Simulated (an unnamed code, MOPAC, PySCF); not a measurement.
## How well does each level of theory give the band gap of diamond?

Reference value: 5.48 eV (measured, low temperature, zero-point motion not removed; as tabulated in arXiv:1206.3780).

What do PM6 semi-empirical Hartree-Fock (MOPAC), LDA, PBE, PBEsol, PBE-D4, r²SCAN+rVV10, B3LYP (VWN-RPA form), r²SCAN0, r²SCANh, Hartree–Fock, G0W0@PBE, G0W0@PBE0 give, and how far is each from the reference?


```json
[
 {"level (code)": "PM6 semi-empirical Hartree-Fock (MOPAC)", "value (eV)": "9.91", "cell (Å³/atom)": "5.80", "difference (eV)": "+4.43"},
 {"level (code)": "LDA (unnamed code)", "value (eV)": "4.10 (indirect)", "cell (Å³/atom)": "5.67", "difference (eV)": "-1.38"},
 {"level (code)": "PBE (unnamed code)", "value (eV)": "4.14 (indirect)", "cell (Å³/atom)": "5.67", "difference (eV)": "-1.34"},
 {"level (code)": "PBEsol (unnamed code)", "value (eV)": "4.01 (indirect)", "cell (Å³/atom)": "5.67", "difference (eV)": "-1.47"},
 {"level (code)": "PBE-D4 (unnamed code)", "value (eV)": "4.16 (indirect)", "cell (Å³/atom)": "5.63", "difference (eV)": "-1.32"},
 {"level (code)": "r²SCAN+rVV10 (unnamed code)", "value (eV)": "4.34 (indirect)", "cell (Å³/atom)": "5.63", "difference (eV)": "-1.14"},
 {"level (code)": "B3LYP (VWN-RPA form) (unnamed code)", "value (eV)": "5.98 (indirect)", "cell (Å³/atom)": "5.67", "difference (eV)": "+0.50"},
 {"level (code)": "r²SCAN0 (unnamed code)", "value (eV)": "6.13 (indirect)", "cell (Å³/atom)": "5.67", "difference (eV)": "+0.65"},
 {"level (code)": "r²SCANh (unnamed code)", "value (eV)": "5.05 (indirect)", "cell (Å³/atom)": "5.67", "difference (eV)": "-0.43"},
 {"level (code)": "Hartree–Fock (unnamed code)", "value (eV)": "12.56 (indirect)", "cell (Å³/atom)": "5.67", "difference (eV)": "+7.08"},
 {"level (code)": "G0W0@PBE (PySCF)", "value (eV)": "5.53 ± 0.1", "cell (Å³/atom)": "5.67", "difference (eV)": "+0.05"},
 {"level (code)": "G0W0@PBE0 (PySCF)", "value (eV)": "6.08 ± 0.04", "cell (Å³/atom)": "5.67", "difference (eV)": "+0.60"}
]
```

Leaving aside PM6 semi-empirical Hartree-Fock (MOPAC) (doubt noted below): Once the reference is moved by up to 0.38 eV (a margin picked here for doubts on the reference and the settings, and for temperature and zero-point motion) and values within 0.03 eV count as equal, the nearest can be G0W0@PBE (+0.05 eV), r²SCANh (-0.43 eV) or B3LYP (VWN-RPA form) (+0.50 eV). Farthest off among them: Hartree–Fock (+7.08 eV).

Density-functional gaps are differences of (generalised) Kohn–Sham levels of a static lattice; semilocal ones lie below quasiparticle gaps as a rule. Measured gaps hold zero-point and thermal shifts unless a correction is named.  A ± on a computed value is a rough bar: the spread of its extrapolation, a floor set from checks against published values, or a statistical error. PM6 semi-empirical Hartree-Fock (MOPAC): the gap is read on the k mesh or supercell of the run alone and can be too large. PM6 semi-empirical Hartree-Fock (MOPAC): the method was fitted mainly to molecules. PM6 semi-empirical Hartree-Fock (MOPAC): gaps of these semi-empirical methods are Hartree–Fock-like level differences, and their formation enthalpies are fitted 298 K values. Values are at the measured cell; PM6 semi-empirical Hartree-Fock (MOPAC) at the level's own relaxed cell; PBE-D4 at the level's own equilibrium cell; r²SCAN+rVV10 at the level's own relaxed cell. Cutoffs and k meshes differ between the levels. The unnamed code's density-functional and Hartree–Fock values are scalar-relativistic unless marked +SOC, with PAW data made under PBE.

Differences are worked out from the printed values.

The unnamed code is a program for electronic structure.
